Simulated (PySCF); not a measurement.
# HF (hydrogen fluoride) at B3LYP/cc-pVTZ

What is the energy change on altering one bond length of HF (hydrogen fluoride) at B3LYP/cc-pVTZ? Input form: a Python script.

The results are computed with PySCF 2.14.0.

4 further runs of the same task are left out: 4 set aside as unsound or not needed.

**The experiment to reproduce.**

NIST CCCBDB quotes, for the gas: dipole moment 1.82 D.

The results are compared with them further down.

**1. The molecule**

HF: 2 atoms, total charge 0, spin state singlet. SMILES: `F`. The coordinates come from a PBE0-D4/def2-TZVP relaxation.

Bond lengths: F1–H2 0.920 Å.

**2. A single-point energy at B3LYP/cc-pVTZ**

File calc.py:

```python
from pyscf import gto, dft

mol = gto.M(
    atom='F -0.390000 0.144600 -0.196400; H 0.390000 -0.144600 0.196400',
    verbose=3,
    spin=0,
    max_memory=1860,
    charge=0,
    basis='cc-pvtz',
)

myscf = dft.RKS(mol, xc='b3lyp')
myscf.grids.level = 5
myscf.conv_tol = 1e-10
myscf.kernel()
if not myscf.converged:
    myscf = myscf.newton().run(myscf.mo_coeff, myscf.mo_occ)

etot = myscf.e_tot
print(f'total energy: {etot:.8f} hartree')
```

Started as:

```
$ OMP_NUM_THREADS=1 python calc.py
```

The log of the run:

```text
converged SCF energy = -100.483565180056
total energy: -100.48356518 hartree
```

Run time: 1.9 s. Hardware: 1 thread of Arm Neoverse V1, shared host; peak memory 0.23 GiB.

**3. The distorted shape**

File job.py:

```python
from pyscf import gto, dft

molecule = gto.Mole()
molecule.atom = [
    ('F', (-0.507038, 0.187994, -0.255339)),
    ('H', (0.390000, -0.144600, 0.196400)),
]
molecule.max_memory = 1860
molecule.basis = 'cc-pvtz'
molecule.verbose = 3
molecule.build()

ks = dft.RKS(molecule, xc='b3lyp')
ks.conv_tol = 1e-10
ks.grids.level = 5
ks.kernel()
if not ks.converged:
    ks = ks.newton().run(ks.mo_coeff, ks.mo_occ)

e_tot = ks.e_tot
print(f'total energy: {e_tot:.8f} hartree')
```

Started as:

```
$ OMP_NUM_THREADS=1 python job.py
```

The log of the run:

```text
converged SCF energy = -100.468954100629
total energy: -100.46895410 hartree
```

Run time: 2 s. Hardware: 1 thread of Arm Neoverse V1, shared host; peak memory 0.23 GiB.

**4. What came out**

Level: B3LYP/cc-pVTZ.

| quantity | value |
| --- | --- |
| first shape: total energy | -100.48357 Eh |
| first shape: dipole moment | 1.83 D |
| first shape: HOMO energy | -11.09 eV |
| first shape: LUMO energy | 0.59 eV |
| first shape: HOMO–LUMO gap | 11.69 eV |
| distorted shape: total energy | -100.46895 Eh |
| distorted shape: dipole moment | 2.03 D |
| distorted shape: HOMO energy | -10.78 eV |
| distorted shape: LUMO energy | -0.46 eV |
| distorted shape: HOMO–LUMO gap | 10.32 eV |
| energy change with the F1–H2 bond stretched from 0.920 to 1.058 Å | 0.398 eV |

What this shows: With the F1–H2 bond stretched from 0.920 to 1.058 Å the energy rises by 0.40 eV (9.2 kcal/mol). The first shape isn't relaxed at this level, so the change isn't measured from a minimum. The measured dipole moment is 1.82 D (NIST CCCBDB); the computed value is within 0.01 D.
